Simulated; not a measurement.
Be$_{2}$C (fluorite or antifluorite type, Fm-3m), LDA in a plane-wave PAW code, all energies at zero smearing, with the estimated change up to a 700 eV cutoff added, with one set of potentials and settings (totals compare only within such a set). Cell of 3 atoms (2 Be, 1 C): -420.365 eV.

```
element                reference phase  E (eV/atom)
-------  -----------------------------  -----------
Be       P6_3/mmc, 2 atoms in the cell     -88.2331
C           Fd-3m, 2 atoms in the cell    -242.9979
```

Formation energy per atom, worked out: (-420.365 − 2×(-88.2331) − 1×(-242.9979))/3 = -0.300 eV/atom (-29 kJ per mol of atoms), at 0 K, without zero-point energy or fitted corrections.

Measured, for comparison: ΔH_f (eV/atom) -0.31 [room temperature; 298 K; sources disagree; as given in Amanda Wang, Ryan Kingsbury, Matthew McDermott et al., Scientific Reports (2021), doi:10.1038/s41598-021-94550-5] against -0.30. The calculation is for a static lattice.

The LDA relaxation kept the symmetry of its start. The references are the lowest solids computed at this level, not always the standard phases.

Potentials: the earlier of the program's two PAW sets. The files were generated under PBE; for other functionals the program regenerates the frozen cores, and for LDA and PBEsol the local potential too.
